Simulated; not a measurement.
# NH (triplet): inputs that go wrong at distance N1–H2 = 1.040 Å

3 inputs are run for NH (triplet) as typed; the log has to tell whether the result can be used and what must change.

The runs use an electronic-structure code, Gaussian basis; the settings change from run to run.

16 further runs of the same task are left out: 1 for a known fault of the program, 12 that didn't finish, 3 set aside as unsound or not needed.

## 1. What is computed

The geometry derives from a PBE0/def2-TZVP stationary point (not a proven minimum). One bond is set to the value named and the two fragments are kept rigid.

2 atoms, charge 0, spin multiplicity 3.

Atoms are counted from 1 here; the program's logs count them from 0.

Bond lengths: N1–H2 1.040 Å.

Coordinates:

```xyz
2
HN
N     0.0000    0.0000    0.0000
H     0.0000    0.0000    1.0397
```

## 2. Attempt 1

Contents of in.yaml:

```yaml
crystal:
  periodic: [false, false, false]
  atoms:
    - {symbol: N, position_ang: [0.000000, 0.000000, 0.000000]}
    - {symbol: H, position_ang: [0.000000, 0.000000, 1.039652]}
basis:
  gaussian: {orbitals: aug-cc-pVDZ}
magnetization: {spin_polarized: false, initial_magnetization: 2}
correlation: {method: sc_nevpt2, electrons: all, active_space: {window: {electrons: 2, orbitals: 5}}}
output: {forces: true}
```

Launch:

```bash
$ dft run in.yaml --threads 1 --pin off --events-out ev --progress --plain --max-ram 2393MiB
```

The program printed:

```text
Functional definition: HF
  name "HF"
  cite "Fock, Z. Phys. 61, 126 (1930) doi:10.1007/BF01340294"
  parent pbe
  exchange = exact_x
  correlation = 0
315 factors; integrals over basis functions are off by at most 9.1e-4 eV
mean field evaluation 1: about -1495.2829 eV, gradient 8.6e0 eV
mean field evaluation 2: about -1495.2829 eV, gradient 8.6e0 eV
mean field evaluation 4: about -1495.6550 eV, gradient 9.7e-1 eV
mean field evaluation 8: about -1495.6630 eV, gradient 7.9e-6 eV
mean field -1495.66303984 eV, -54.9646029174 hartree, gradient 1.0e-6 eV, S^2 2.000000; 0 other end points of the search recorded, 0 dependent functions left out
reference -1495.66303984 eV, -54.9646029174 hartree; 5, 3 occupied and 27, 29 virtual orbitals, 315 factors
state -1495.78335454 eV, -54.9690244008 hartree
state -1495.78335454 eV, -54.9690244008 hartree; corrected -1499.03525909 eV, -55.0885296889 hartree
WARN: 1 active orbitals are nearly empty or full. The corrections depend on them more than the energy does, and are more stable in an active space without them
the calculation of the forces begins
Error: an active orbital is full or empty, and SC-NEVPT2 has no forces then: leave it out of the active space
```

Wall time 1 s (1 thread of Arm Neoverse N1, shared host).

**Diagnosis.** The run stopped with an error. It says: «an active orbital is full or empty, and SC-NEVPT2 has no forces then: leave it out of the active space». Cure: drop the forces, or choose an active space whose orbitals are all partly filled.

## 3. Attempt 2

Contents of in.yaml:

```yaml
crystal:
  periodic: [false, false, false]
  atoms:
    - {symbol: N, position_ang: [0.000000, 0.000000, 0.000000]}
    - {symbol: H, position_ang: [0.000000, 0.000000, 1.039652]}
basis:
  gaussian: {orbitals: aug-cc-pVDZ}
magnetization: {spin_polarized: false, initial_magnetization: 2}
correlation: {method: fic_mrcisd_q_relaxed, electrons: outside_noble_gas, active_space: {window: {electrons: 4, orbitals: 3}}}
symmetry: c1
```

Same command.

The program printed:

```text
Error: YAML parse error: error: line 10 column 1: unknown field `symmetry`, expected one of crystal, accuracy, basis, kpoints, hamiltonian, magnetization, projection, total_charge, correlation, batch, efield, external_charges, scf, relax, neb, saddle, md, ramp, phonons, dielectric, real_time, elastic, magnetic_configurations, gw, evaluate, workflow, output, checkpoint, execution
  --> <input>:10:1
   |
 8 | magnetization: {spin_polarized: false, initial_magnetization: 2}
 9 | correlation: {method: fic_mrcisd_q_relaxed, electrons: outside_no…
10 | symmetry: c1
   | ^ unknown field `symmetry`, expected one of crystal, accuracy, basis, kpoints, hamiltonian, magnetization, projection, total_charge, correlation, batch, efield, external_charges, scf, relax, neb, saddle, md, ramp, phonons, dielectric, real_time, elastic, magnetic_configurations, gw, evaluate, workflow, output, checkpoint, execution
```

Run time: 0.03 s. Hardware: 1 thread of Arm Neoverse N1, shared host.

**Diagnosis.** The run was refused. The input holds a key that the program doesn't read here. Cure: remove it or spell it as the reference does.

## 4. Attempt 3

Contents of in.yaml:

```yaml
crystal:
  periodic: [false, false, false]
  atoms:
    - {symbol: N, position_ang: [0.000000, 0.000000, 0.000000]}
    - {symbol: H, position_ang: [0.000000, 0.000000, 1.039652]}
basis:
  gaussian: {orbitals: def2-SVPD}
correlation: {method: sc_nevpt2, electrons: outside_noble_gas, active_space: {window: {electrons: 4, orbitals: 4}}}
magnetization: {spin_polarized: true, initial_magnetization: 2}
```

Same command.

The program printed:

```text
Error: invalid value for `correlation.active_space`: it starts from restricted Hartree–Fock orbitals; set hamiltonian.xc: hf without magnetization.spin_polarized
```

It took 0.03 s on 1 thread of Arm Neoverse N1, shared host.

What is wrong: The run was refused. An active space is asked on unrestricted orbitals. Fix: drop spin_polarized: true.

## 5. How the runs ended

```tsv
attempt	level	ended	cause	time
1	NEVPT2(2,5)/aug-cc-pVDZ	stopped by an error	an active orbital is full or empty, and SC-NEVPT2 has no forces then: leave it out of the active space	1 s
2	MRCISD+Q(relaxed)(4,3)/aug-cc-pVDZ	refused	the input holds a key that the program doesn't read here	0.03 s
3	NEVPT2(4,4)/def2-SVPD	refused	an active space is asked on unrestricted orbitals	0.03 s
```

1 stopped by an error, 2 refused.
